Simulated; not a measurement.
# C₂H₃ClO: one molecule under many settings

Aim: run C₂H₃ClO under a spread of inputs, and see what each costs and gives.

Method: the settings change from run to run; program: unnamed code, Gaussian basis.

**1. The geometry**

The geometry comes from an earlier relaxation with PBE0-D4 in a triple-zeta def2 set; it is a stationary point, not always the lowest conformer.

SMILES `O=CCCl`, 7 atoms, charge 0, spin multiplicity 1.

Atoms are counted from 1 here; the program's logs count them from 0.

Bond lengths: O1–C2 1.196 Å, C2–C3 1.509 Å, C2–H5 1.109 Å, C3–Cl4 1.772 Å, C3–H6 1.089 Å, C3–H7 1.093 Å. Angles: O1–C2–C3 122.3°, O1–C2–H5 122.4°, C3–C2–H5 115.3°, C2–C3–Cl4 111.1°, C2–C3–H6 110.2°, C2–C3–H7 108.9°, Cl4–C3–H6 109.6°, Cl4–C3–H7 107.9°, H6–C3–H7 109.2°.

**2. revPBE/def2-SVPD**

The input, in.yaml:

```yaml
crystal:
  periodic: [false, false, false]
  atoms:
    - {symbol: O, position_ang: [-1.127253, 1.434738, -0.429376]}
    - {symbol: C, position_ang: [-0.200485, 0.686728, -0.541164]}
    - {symbol: C, position_ang: [0.078491, -0.408072, 0.459390]}
    - {symbol: Cl, position_ang: [0.903461, -1.775761, -0.307276]}
    - {symbol: H, position_ang: [0.523470, 0.759331, -1.377971]}
    - {symbol: H, position_ang: [-0.851154, -0.749987, 0.910758]}
    - {symbol: H, position_ang: [0.734669, -0.014977, 1.239839]}
basis:
  gaussian: {orbitals: def2-SVPD}
hamiltonian: {xc: {name: revPBE}}
output: {forces: true}
```

Run with:

```
> dft run in.yaml --threads 2 --pin off --events-out ev --progress --plain --max-ram 4352MiB
```

The log of the run:

```text
Functional definition: revPBE
  name "revPBE"
  cite "Zhang & Yang, Phys. Rev. Lett. 80, 890 (1998) doi:10.1103/PhysRevLett.80.890"
  cite "Perdew, Burke & Ernzerhof, Phys. Rev. Lett. 77, 3865 (1996) doi:10.1103/PhysRevLett.77.3865"
  parameter kappa = 1.245
  parameter beta = 0.06672455060314922
  exchange = pbe_x(kappa = kappa, mu = beta*pi^2/3)
  correlation = pbe_c(beta = beta)
991 factors; their error is unknown
mean field evaluation 1: about -16676.3225 eV, gradient 5.2e1 eV
mean field evaluation 2: about -16649.3857 eV, gradient 1.2e2 eV
mean field evaluation 4: about -16681.9072 eV, gradient 1.1e1 eV
mean field evaluation 8: about -16682.1683 eV, gradient 1.7e-1 eV
mean field evaluation 16: about -16682.1128 eV, gradient 2.4e-4 eV
mean field -16682.11276366 eV, -613.0563365224 hartree, gradient 8.5e-6 eV, S^2 0.000000; 0 other end points of the search recorded, 0 dependent functions left out
the calculation of the forces begins
reference -16682.11282324 eV, -613.0563387118 hartree; 20, 20 occupied and 94, 94 virtual orbitals, 991 factors
Total energy: -16682.11282324 eV, -613.0563387118 hartree
Atom 0 at    -1.127253     1.434738    -0.429376 Å, force    -1.419590     1.182056     0.133878 eV/Å
Atom 1 at    -0.200485     0.686728    -0.541164 Å, force     0.834589    -0.655657    -0.049070 eV/Å
Atom 2 at     0.078491    -0.408072     0.459390 Å, force    -0.028424     0.044323    -0.052915 eV/Å
Atom 3 at     0.903461    -1.775761    -0.307276 Å, force     0.380695    -0.664616    -0.286438 eV/Å
Atom 4 at     0.523470     0.759331    -1.377971 Å, force     0.392491     0.043163    -0.457591 eV/Å
Atom 5 at    -0.851154    -0.749987     0.910758 Å, force    -0.475243    -0.163853     0.273868 eV/Å
Atom 6 at     0.734669    -0.014977     1.239839 Å, force     0.315483     0.214584     0.438269 eV/Å
Dipole moment:     0.206369    -0.067735     0.176862 e Å
```

It took 1.2 s on 2 threads of Arm Neoverse V2, shared host.

Largest force 1.852 eV/Å, dipole 1.35 D.

**3. B2GP-PLYP/def2-SVP**

Options: charge +1, multiplicity 2.

in.yaml: that of step 2 with these lines changed.

```diff
@@ -11,4 +11,5 @@
 basis:
-  gaussian: {orbitals: def2-SVPD}
-hamiltonian: {xc: {name: revPBE}}
-output: {forces: true}
+  gaussian: {orbitals: def2-SVP}
+total_charge: 1
+magnetization: {spin_polarized: true, initial_magnetization: 1}
+hamiltonian: {xc: {name: B2GP-PLYP}}
```

Same command.

The log of the run, cut to the lines that bear on the results:

```text
Functional definition: B2GP-PLYP
  name "B2GP-PLYP"
  cite "Karton, Tarnopolsky, Lamère, Schatz & Martin, J. Phys. Chem. A 112, 12868 (2008) doi:10.1021/jp801805p"
  cite "Becke, Phys. Rev. A 38, 3098 (1988) doi:10.1103/PhysRevA.38.3098"
  cite "Lee, Yang & Parr, Phys. Rev. B 37, 785 (1988) doi:10.1103/PhysRevB.37.785"
[...]
735 factors; integrals over basis functions are off by at most 1.2e-3 eV
[...]
mean field -16657.63035228 eV, -612.1566244990 hartree, gradient 2.1e-6 eV, S^2 0.767745; 1 other end points of the search recorded, 0 dependent functions left out
8 core orbitals not correlated: weight in the atoms' cores, before any rotation towards them, 1.000 or more for the frozen orbitals, at most 0.000 for the correlated occupied ones
reference -16657.63043768 eV, -612.1566276374 hartree; 12, 11 occupied and 55, 56 virtual orbitals, 735 factors
second order -17.14877250 eV of doubles, -0.00000000 eV of singles
Total energy: -16663.80399578 eV, -612.3835017130 hartree
```

Wall time 2.2 s (2 threads of Arm Neoverse V2, shared host).

⟨S²⟩ 0.768.

**4. r2SCAN/def2-TZVPP**

This run has density fitting with cc-pVTZ-jkfit, rVV10 dispersion.

in.yaml: that of step 3 with these lines changed.

```diff
@@ -11,5 +11,4 @@
 basis:
-  gaussian: {orbitals: def2-SVP}
-total_charge: 1
-magnetization: {spin_polarized: true, initial_magnetization: 1}
-hamiltonian: {xc: {name: B2GP-PLYP}}
+  gaussian: {orbitals: def2-TZVPP, fitting: {mean_field: cc-pVTZ-jkfit}}
+hamiltonian: {xc: {name: r2SCAN}, dispersion: rvv10}
+output: {forces: true}
```

Launched as before.

The log of the run, cut to the lines that bear on the results:

```text
Functional definition: r2SCAN+rVV10
  name "r2SCAN+rVV10"
  cite "Furness, Kaplan, Ning, Perdew & Sun, J. Phys. Chem. Lett. 11, 8208 (2020) doi:10.1021/acs.jpclett.0c02405"
  cite "Furness, Kaplan, Ning, Perdew & Sun, J. Phys. Chem. Lett. 11, 9248 (2020) doi:10.1021/acs.jpclett.0c03077"
  cite "Vydrov & Van Voorhis, J. Chem. Phys. 133, 244103 (2010) doi:10.1063/1.3521275"
  cite "Sabatini, Gorni & de Gironcoli, Phys. Rev. B 87, 041108(R) (2013) doi:10.1103/PhysRevB.87.041108"
  cite "Ning et al., Phys. Rev. B 106, 075422 (2022) doi:10.1103/PhysRevB.106.075422"
  parent "r2scan"
[...]
448 factors; integrals over basis functions are off by at most 1.4e0 eV
[...]
mean field -16689.36262372 eV, -613.3227639653 hartree, gradient 6.8e-5 eV, S^2 0.000000; 0 other end points of the search recorded, 0 dependent functions left out
[...]
reference -16689.36263236 eV, -613.3227642828 hartree; 20, 20 occupied and 157, 157 virtual orbitals, 448 factors
Total energy: -16689.36263236 eV, -613.3227642828 hartree
Atom 0 at    -1.127253     1.434738    -0.429376 Å, force    -0.331706     0.249924     0.058656 eV/Å
Atom 1 at    -0.200485     0.686728    -0.541164 Å, force     0.254954    -0.141734    -0.079954 eV/Å
Atom 2 at     0.078491    -0.408072     0.459390 Å, force    -0.107763     0.093703     0.153756 eV/Å
Atom 3 at     0.903461    -1.775761    -0.307276 Å, force     0.125627    -0.199776    -0.109738 eV/Å
Atom 4 at     0.523470     0.759331    -1.377971 Å, force     0.056767    -0.018982    -0.047007 eV/Å
Atom 5 at    -0.851154    -0.749987     0.910758 Å, force     0.002826     0.009425     0.010245 eV/Å
Atom 6 at     0.734669    -0.014977     1.239839 Å, force    -0.000705     0.007440     0.014042 eV/Å
Dipole moment:     0.208862    -0.071885     0.181789 e Å
```

Run time: 3.8 s. Hardware: 2 threads of Arm Neoverse V2, shared host.

Largest force 0.419 eV/Å, dipole 1.37 D.

**5. r2SCANh/pcseg-2**

This run has multiplicity 3, restricted open-shell orbitals, coordinates scaled by 0.92.

The input, in.yaml:

```yaml
crystal:
  periodic: [false, false, false]
  atoms:
    - {symbol: O, position_ang: [-1.037073, 1.319959, -0.395026]}
    - {symbol: C, position_ang: [-0.184446, 0.631790, -0.497871]}
    - {symbol: C, position_ang: [0.072212, -0.375427, 0.422639]}
    - {symbol: Cl, position_ang: [0.831184, -1.633700, -0.282694]}
    - {symbol: H, position_ang: [0.481592, 0.698584, -1.267733]}
    - {symbol: H, position_ang: [-0.783061, -0.689988, 0.837897]}
    - {symbol: H, position_ang: [0.675895, -0.013779, 1.140652]}
basis:
  gaussian: {orbitals: pcseg-2}
magnetization: {spin_polarized: false, initial_magnetization: 2}
hamiltonian: {xc: {name: r2SCANh}}
output: {forces: true}
```

Launched as before.

The log of the run, cut to the lines that bear on the results:

```text
Functional definition: r2SCANh
  name "r2SCANh"
  cite "Bursch, Neugebauer, Ehlert & Grimme, J. Chem. Phys. 156, 134105 (2022) doi:10.1063/5.0086040"
  cite "Furness, Kaplan, Ning, Perdew & Sun, J. Phys. Chem. Lett. 11, 8208 (2020) doi:10.1021/acs.jpclett.0c02405"
  cite "Furness, Kaplan, Ning, Perdew & Sun, J. Phys. Chem. Lett. 11, 9248 (2020) doi:10.1021/acs.jpclett.0c03077"
  parent r2scan
[...]
900 factors; their error is unknown
[...]
mean field -16684.97826833 eV, -613.1616418766 hartree, gradient 4.8e-5 eV, S^2 2.000000; 0 other end points of the search recorded, 0 dependent functions left out
[...]
reference -16684.97828150 eV, -613.1616423605 hartree; 21, 19 occupied and 145, 147 virtual orbitals, 900 factors
Total energy: -16684.97828150 eV, -613.1616423605 hartree
Atom 0 at    -1.037073     1.319959    -0.395026 Å, force   -14.888425    12.187847     1.795883 eV/Å
Atom 1 at    -0.184446     0.631790    -0.497871 Å, force    11.247909    -8.164443    -3.211252 eV/Å
Atom 2 at     0.072212    -0.375427     0.422639 Å, force     0.378129    -0.408247     0.785645 eV/Å
Atom 3 at     0.831184    -1.633700    -0.282694 Å, force     2.310064    -4.066153    -1.812126 eV/Å
Atom 4 at     0.481592     0.698584    -1.267733 Å, force     2.094382     0.417005    -2.413712 eV/Å
Atom 5 at    -0.783061    -0.689988     0.837897 Å, force    -3.351809    -1.098625     1.751077 eV/Å
Atom 6 at     0.675895    -0.013779     1.140652 Å, force     2.209750     1.132617     3.104484 eV/Å
Dipole moment:     0.069882     0.040874     0.133228 e Å
```

It took 11 s on 2 threads of Arm Neoverse V2, shared host; peak memory 0.52 GiB.

Largest force 19.324 eV/Å, dipole 0.75 D.

**6. revPBE/cc-pVTZ-DK**

Set apart from the defaults: the search for lower states set to off.

The input, in.yaml:

```yaml
crystal:
  periodic: [false, false, false]
  atoms:
    - {symbol: O, position_ang: [-1.127253, 1.434738, -0.429376]}
    - {symbol: C, position_ang: [-0.200485, 0.686728, -0.541164]}
    - {symbol: C, position_ang: [0.078491, -0.408072, 0.459390]}
    - {symbol: Cl, position_ang: [0.903461, -1.775761, -0.307276]}
    - {symbol: H, position_ang: [0.523470, 0.759331, -1.377971]}
    - {symbol: H, position_ang: [-0.851154, -0.749987, 0.910758]}
    - {symbol: H, position_ang: [0.734669, -0.014977, 1.239839]}
basis:
  gaussian: {orbitals: cc-pVTZ-DK}
hamiltonian: {xc: {name: revPBE}}
scf: {lower_state_search: off}
output: {forces: true}
```

The command is unchanged.

The log of the run:

```text
Functional definition: revPBE
  name "revPBE"
  cite "Zhang & Yang, Phys. Rev. Lett. 80, 890 (1998) doi:10.1103/PhysRevLett.80.890"
  cite "Perdew, Burke & Ernzerhof, Phys. Rev. Lett. 77, 3865 (1996) doi:10.1103/PhysRevLett.77.3865"
  parameter kappa = 1.245
  parameter beta = 0.06672455060314922
  exchange = pbe_x(kappa = kappa, mu = beta*pi^2/3)
  correlation = pbe_c(beta = beta)
these checks for a lower state are left out or cut short: stability, starts, cluster_reference, orbital_swaps, neighbouring_geometries, increment
955 factors; their error is unknown
mean field evaluation 1: about -16725.1646 eV, gradient 5.7e1 eV
mean field evaluation 2: about -16707.3729 eV, gradient 1.0e2 eV
mean field evaluation 4: about -16731.4927 eV, gradient 1.1e1 eV
mean field evaluation 8: about -16731.7580 eV, gradient 2.0e-1 eV
mean field evaluation 16: about -16731.7314 eV, gradient 3.9e-3 eV
mean field -16731.73142549 eV, -614.8797887118 hartree, gradient 8.5e-6 eV, S^2 0.000000; 0 other end points of the search recorded, 0 dependent functions left out
the calculation of the forces begins
reference -16731.73146362 eV, -614.8797901129 hartree; 20, 20 occupied and 146, 146 virtual orbitals, 955 factors
Total energy: -16731.73146362 eV, -614.8797901129 hartree
Relativity: scalar
Atom 0 at    -1.127253     1.434738    -0.429376 Å, force    -1.179982     0.968276     0.111052 eV/Å
Atom 1 at    -0.200485     0.686728    -0.541164 Å, force     0.758185    -0.475910    -0.180430 eV/Å
Atom 2 at     0.078491    -0.408072     0.459390 Å, force    -0.092529     0.080243     0.229142 eV/Å
Atom 3 at     0.903461    -1.775761    -0.307276 Å, force     0.337809    -0.591731    -0.261240 eV/Å
Atom 4 at     0.523470     0.759331    -1.377971 Å, force     0.237776    -0.006774    -0.239689 eV/Å
Atom 5 at    -0.851154    -0.749987     0.910758 Å, force    -0.203252    -0.066439     0.129142 eV/Å
Atom 6 at     0.734669    -0.014977     1.239839 Å, force     0.141993     0.092335     0.212022 eV/Å
Dipole moment:     0.185951    -0.054767     0.174349 e Å
Checks for a lower state left out: stability, starts, cluster_reference, orbital_swaps, neighbouring_geometries, increment
```

Run time: 1.2 s. Hardware: 2 threads of Arm Neoverse V2, shared host.

Largest force 1.530 eV/Å, dipole 1.25 D.

(Part 1 of 2 ends here.)
